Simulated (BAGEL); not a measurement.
# C2H8Si (dimethylsilane): B3LYP/6-31G(d) (density fitting with qzvpp-jkfit, spherical functions)

Aim: the energy change on altering one bond length of C2H8Si (dimethylsilane) at B3LYP/6-31G* (density fitting with qzvpp-jkfit, spherical functions), from 2 runs. 

The results are computed with BAGEL 1.2.2.

3 further runs of the same task are left out: 3 set aside as unsound or not needed. Runs told in other sessions of the task aren't counted.

**The experiment to reproduce.**

NIST CCCBDB quotes, for the gas: dipole moment 0.75 D.

How close the calculation comes is told below.

## Step 1: Starting point

C2H8Si has 11 atoms, charge 0, and is taken as a singlet. SMILES: `C[SiH2]C`. The coordinates come from a PBE0-D4/def2-TZVP relaxation.

Bond lengths: C1–Si2 1.872 Å, Si2–C3 1.872 Å, C1–H4 1.092 Å, C1–H5 1.093 Å, C1–H6 1.093 Å, Si2–H7 1.491 Å, Si2–H8 1.491 Å, C3–H9 1.093 Å, C3–H10 1.092 Å, C3–H11 1.093 Å. Some angles: C1–Si2–C3 111.5°, C1–Si2–H7 109.5°, C1–Si2–H8 109.5°, C3–Si2–H7 109.5°, C3–Si2–H8 109.5°, Si2–C1–H4 111.0°, Si2–C1–H5 110.9°, Si2–C1–H6 110.9°, Si2–C3–H9 110.9°, Si2–C3–H10 111.0°.

## Step 2: The energy at B3LYP/6-31G(d) (density fitting with qzvpp-jkfit, spherical functions)

File input.json:

```json
{ "bagel" : [

{
  "title" : "molecule",
  "basis" : "6-31gs.json",
  "df_basis" : "qzvpp-jkfit",
  "angstrom" : true,
  "geometry" : [
    { "atom" : "C", "xyz" : [      -1.050200,       0.967200,      -0.661200 ] },
    { "atom" : "Si", "xyz" : [      -0.309200,      -0.653200,      -0.087600 ] },
    { "atom" : "C", "xyz" : [       1.346600,      -0.392300,       0.745700 ] },
    { "atom" : "H", "xyz" : [      -2.015800,       0.806900,      -1.146100 ] },
    { "atom" : "H", "xyz" : [      -0.391700,       1.464600,      -1.377800 ] },
    { "atom" : "H", "xyz" : [      -1.204900,       1.644900,       0.182100 ] },
    { "atom" : "H", "xyz" : [      -0.139900,      -1.564200,      -1.256100 ] },
    { "atom" : "H", "xyz" : [      -1.245100,      -1.319300,       0.863300 ] },
    { "atom" : "H", "xyz" : [       2.058200,       0.075200,       0.060400 ] },
    { "atom" : "H", "xyz" : [       1.772600,      -1.342000,       1.077400 ] },
    { "atom" : "H", "xyz" : [       1.244800,       0.255200,       1.620300 ] }
  ]
},

{
  "title" : "ks",
  "xc_func" : "b3lyp"
},

{
  "title" : "print",
  "file" : "orbitals.molden",
  "orbitals" : true
}

]}
```

The basis set 6-31G* is read from a file made from the Basis Set Exchange's data (not shown).

On the command line:

```
$ BAGEL_NUM_THREADS=1 BAGEL input.json > input.out
```

Standard output:

```text
* using 1 threads per process

  ===============================================================
  ===============================================================

  *** Geometry ***

  { "atom" : "C", "xyz" : [     -1.984590,      1.827743,     -1.249487 ] },
  { "atom" : "Si", "xyz" : [     -0.584303,     -1.234369,     -0.165540 ] },
  { "atom" : "C", "xyz" : [      2.544705,     -0.741340,      1.409169 ] },
  { "atom" : "H", "xyz" : [     -3.809310,      1.524820,     -2.165815 ] },
  { "atom" : "H", "xyz" : [     -0.740206,      2.767693,     -2.603665 ] },
  { "atom" : "H", "xyz" : [     -2.276931,      3.108411,      0.344119 ] },
  { "atom" : "H", "xyz" : [     -0.264373,     -2.955910,     -2.373685 ] },
  { "atom" : "H", "xyz" : [     -2.352898,     -2.493116,      1.631401 ] },
  { "atom" : "H", "xyz" : [      3.889434,      0.142107,      0.114139 ] },
  { "atom" : "H", "xyz" : [      3.349729,     -2.536012,      2.035991 ] },
  { "atom" : "H", "xyz" : [      2.352331,      0.482258,      3.061923 ] },

  Number of auxiliary basis functions:      422

  Since a DF basis is specified, we compute 2- and 3-index integrals:
    o Being stored without compression. Storage requirement is 0.013 GB

  Number of basis functions:       62
  Number of electrons      :       34

    * METHOD: MOLECULE                             0.17

  *** Kohn-Sham DFT ***

    * Removing 19583 points whose weight is below 1.00e-10
    * Grid points: 144383

  === Nuclear Repulsion ===
   114.1585042208

       - DIIS with orbital gradients will be used.

  === KS iteration (b3lyp / 6-31gs.json) ===
      0       -337.47789629          0.15423604           0.33
      1       -294.53831974          0.18362345           0.33
      2       -326.89463236          0.10320194           0.32
      3       -359.73111028          0.12287279           0.34
      4       -363.67467653          0.09252960           0.33
      5       -363.40824142          0.09640730           0.33
      6       -363.49667297          0.09578525           0.32
      7       -364.01867832          0.08950471           0.32
      8       -353.13991825          0.19224865           0.32
      9       -368.54738284          0.07856805           0.32
     10       -370.08103370          0.03468038           0.32
     11       -370.50107743          0.01031901           0.32
     12       -370.52895034          0.00407450           0.32
     13       -370.53439473          0.00040815           0.33
     14       -370.53445729          0.00006618           0.33
     15       -370.53445870          0.00002240           0.36
     16       -370.53445884          0.00000842           0.36
     17       -370.53445886          0.00000121           0.37
     18       -370.53445886          0.00000079           0.36
     19       -370.53445886          0.00000005           0.34
     20       -370.53445886          0.00000001           0.35
     21       -370.53445886          0.00000000           0.34
    * SCF iteration converged.

    * Permanent dipole moment:
           (   -0.142110,    -0.292659,    -0.040307) a.u.

    * METHOD: KS                                   8.15

    * METHOD: PRINT                                0.01

  ===============================================================
```

Wall time 8.7 s (1 thread of Arm Neoverse V1, shared host); peak memory 0.42 GiB.

## Step 3: The distorted shape

File job.json:

```json
{ "bagel" : [

{
  "title" : "molecule",
  "basis" : "6-31gs.json",
  "df_basis" : "qzvpp-jkfit",
  "angstrom" : true,
  "geometry" : [
    { "atom" : "C", "xyz" : [      -0.926435,       0.425019,      -1.335867 ] },
    { "atom" : "Si", "xyz" : [      -0.185435,      -1.195381,      -0.762267 ] },
    { "atom" : "C", "xyz" : [       1.470365,      -0.934481,       0.071033 ] },
    { "atom" : "H", "xyz" : [      -1.892035,       0.264719,      -1.820767 ] },
    { "atom" : "H", "xyz" : [      -0.267935,       0.922419,      -2.052467 ] },
    { "atom" : "H", "xyz" : [      -1.204900,       1.644900,       0.182100 ] },
    { "atom" : "H", "xyz" : [      -0.016135,      -2.106381,      -1.930767 ] },
    { "atom" : "H", "xyz" : [      -1.121335,      -1.861481,       0.188633 ] },
    { "atom" : "H", "xyz" : [       2.181965,      -0.466981,      -0.614267 ] },
    { "atom" : "H", "xyz" : [       1.896365,      -1.884181,       0.402733 ] },
    { "atom" : "H", "xyz" : [       1.368565,      -0.286981,       0.945633 ] }
  ]
},

{
  "title" : "ks",
  "xc_func" : "b3lyp"
},

{
  "title" : "print",
  "file" : "orbitals.molden",
  "orbitals" : true
}

]}
```

The basis set 6-31G* is read from a file made from the Basis Set Exchange's data (not shown).

On the command line:

```
$ BAGEL_NUM_THREADS=1 BAGEL job.json > job.out
```

Standard output:

```text
* using 1 threads per process

  ===============================================================
  ===============================================================

  *** Geometry ***

  { "atom" : "C", "xyz" : [     -1.750708,      0.803170,     -2.524423 ] },
  { "atom" : "Si", "xyz" : [     -0.350421,     -2.258943,     -1.440476 ] },
  { "atom" : "C", "xyz" : [      2.778587,     -1.765913,      0.134233 ] },
  { "atom" : "H", "xyz" : [     -3.575428,      0.500246,     -3.440751 ] },
  { "atom" : "H", "xyz" : [     -0.506324,      1.743119,     -3.878601 ] },
  { "atom" : "H", "xyz" : [     -2.276931,      3.108411,      0.344119 ] },
  { "atom" : "H", "xyz" : [     -0.030491,     -3.980483,     -3.648621 ] },
  { "atom" : "H", "xyz" : [     -2.119016,     -3.517689,      0.356465 ] },
  { "atom" : "H", "xyz" : [      4.123316,     -0.882466,     -1.160796 ] },
  { "atom" : "H", "xyz" : [      3.583610,     -3.560586,      0.761055 ] },
  { "atom" : "H", "xyz" : [      2.586213,     -0.542315,      1.786987 ] },

  Number of auxiliary basis functions:      422

  Since a DF basis is specified, we compute 2- and 3-index integrals:
    o Being stored without compression. Storage requirement is 0.013 GB

  Number of basis functions:       62
  Number of electrons      :       34

    * METHOD: MOLECULE                             0.17

  *** Kohn-Sham DFT ***

    * Removing 18700 points whose weight is below 1.00e-10
    * Grid points: 145266

  === Nuclear Repulsion ===
   111.8578443069

       - DIIS with orbital gradients will be used.

  === KS iteration (b3lyp / 6-31gs.json) ===
      0       -337.24776511          0.14593080           0.33
      1       -294.98812242          0.18000470           0.32
      2       -327.48550477          0.10305102           0.32
      3       -359.60809820          0.12146919           0.32
      4       -358.75301042          0.10545257           0.32
      5       -358.93205837          0.10413172           0.32
      6       -364.47353731          0.09106587           0.32
      7       -367.36595682          0.06891056           0.32
      8       -364.50720050          0.11742737           0.32
      9       -369.95427390          0.03401467           0.32
     10       -370.34851299          0.01235440           0.32
     11       -370.37786444          0.00982669           0.31
     12       -370.40473706          0.00404768           0.32
     13       -370.41045675          0.00073643           0.32
     14       -370.41064028          0.00024276           0.32
     15       -370.41065973          0.00002983           0.32
     16       -370.41066005          0.00000506           0.32
     17       -370.41066006          0.00000144           0.32
     18       -370.41066006          0.00000052           0.32
     19       -370.41066006          0.00000042           0.32
     20       -370.41066006          0.00000006           0.32
     21       -370.41066006          0.00000001           0.32
     22       -370.41066006          0.00000000           0.32
    * SCF iteration converged.

    * Permanent dipole moment:
           (   -0.226607,     0.006370,     0.251299) a.u.

    * METHOD: KS                                   8.13

    * METHOD: PRINT                                0.01

  ===============================================================
```

Run time: 8.7 s. Hardware: 1 thread of Arm Neoverse V1, shared host; peak memory 0.42 GiB.

## Step 4: Results

Level: B3LYP/6-31G* (density fitting with qzvpp-jkfit, spherical functions).

```
                                                         quantity          value
                                        first shape: total energy  -370.53446 Eh
                                       first shape: dipole moment         0.83 D
                                         first shape: HOMO energy       -8.39 eV
                                         first shape: LUMO energy        1.60 eV
                                       first shape: HOMO–LUMO gap        9.99 eV
                                    distorted shape: total energy  -370.41066 Eh
                                   distorted shape: dipole moment         0.86 D
                                     distorted shape: HOMO energy       -7.62 eV
                                     distorted shape: LUMO energy       -1.88 eV
                                   distorted shape: HOMO–LUMO gap        5.74 eV
energy change with the C1–H6 bond stretched from 1.093 to 1.967 Å       3.369 eV
```

With the C1–H6 bond stretched from 1.093 to 1.967 Å the energy rises by 3.37 eV (325 kJ/mol). The first shape isn't relaxed at this level, so the change isn't measured from a minimum. A restricted reference can't describe the breaking bond well at this length. The measured dipole moment is 0.75 D (NIST CCCBDB); the computed value is 0.08 D (11 %) too high.
